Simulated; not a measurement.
## B20 (FeSi-type) RuSi

These are HSE06 (plane waves, PAW) values and carry that method's errors.

Run with plane-wave cutoff 460 eV, 6×6×6 k mesh, Fermi–Dirac smearing 0.01 eV, no spin polarisation, scalar-relativistic PAW data made under PBE.

Cell (relaxed at this level):

```yaml
crystal:
  lattice:
    - [4.68366, 0.00000, 0.00000]
    - [0.00000, 4.68366, 0.00000]
    - [0.00000, 0.00000, 4.68366]
  atoms:
    - { symbol: Si, position: [0.16249, 0.33751, 0.66249] }
    - { symbol: Si, position: [0.33751, 0.66249, 0.16249] }
    - { symbol: Si, position: [0.66249, 0.16249, 0.33751] }
    - { symbol: Si, position: [0.83751, 0.83751, 0.83751] }
    - { symbol: Ru, position: [0.87135, 0.62865, 0.37135] }
    - { symbol: Ru, position: [0.62865, 0.37135, 0.87135] }
    - { symbol: Ru, position: [0.37135, 0.87135, 0.62865] }
    - { symbol: Ru, position: [0.12865, 0.12865, 0.12865] }
```

| Property | Value |
|---|---|
| band gap | 0.76 eV |
| smallest direct gap on the k points sampled | 0.84 eV |
| direct gap at Γ | 2.40 eV |

Measured, for comparison: band gap 0.28 ± 0.03 eV (temperature not stated, not corrected to a static lattice, resistivity; middle of the range; as tabulated in Tomczak (2018), arXiv:1802.07220).

Spin–orbit coupling is not included.

Computed values are for the static lattice.
